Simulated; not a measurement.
One crystal and one scan (energy against volume) at two levels, PBE (plane waves to 420 eV, PAW, scalar-relativistic) and PBEsol (plane waves to 420 eV, PAW, scalar-relativistic), each from its own relaxed cell and on its own mesh. The cell shown is that of PBE.

MgO (rock salt)

```xyz
2
Lattice="0.0000 2.1269 2.1269 2.1269 0.0000 2.1269 2.1269 2.1269 0.0000" Properties=species:S:1:pos:R:3 pbc="T T T"
O      0.0000     0.0000     0.0000
Mg     2.1269     2.1269     2.1269
```

This relaxed cell (volume V₀) is scaled evenly in all directions, its shape held. Symmetry pins the atoms to their sites.

E stands for the smeared free energy. MgO was relaxed with its symmetry unable to fall. The PBEsol relaxation began in Pnma and ended in rock salt; that of PBE began in rock salt. Percentages come from the unrounded values.

Results of PBE:

| Property | Value |
|---|---|
| Lattice constant a (Å) | 4.254 |
| Bulk modulus B₀ (third-order Birch-Murnaghan fit) (GPa) | 149.1 |

Task: What does PBEsol give for the same quantities?

Result: 
```
quantity                                                 PBEsol     PBE − PBEsol
-------------------------------------------------------  ------  ---------------
Lattice constant a (Å)                                    4.214  +0.040 (+0.9 %)
Bulk modulus B₀ (third-order Birch-Murnaghan fit) (GPa)   157.4    -8.3 (-5.3 %)
```

PBE gives the higher value for: lattice constant a. PBE gives the lower value for: bulk modulus B₀. For the lattice constant a the reference is 4.189 Å (measured, corrected to the static lattice; as given in Daniel Mejia-Rodriguez, S. B. Trickey, Physical Review B (2018), arXiv:1807.09216): PBEsol lies nearer. For the bulk modulus B₀ the reference is 169.8 GPa (measured, corrected to the static lattice; as given in Daniel Mejia-Rodriguez, S. B. Trickey, Physical Review B (2018), arXiv:1807.09216): both lie below it, PBEsol nearer.  Neither level is exact: the differences show how much the result hangs on the functional.

(Under strain, the slope of the energy per volume gives the stress and its curvature an elastic modulus.)
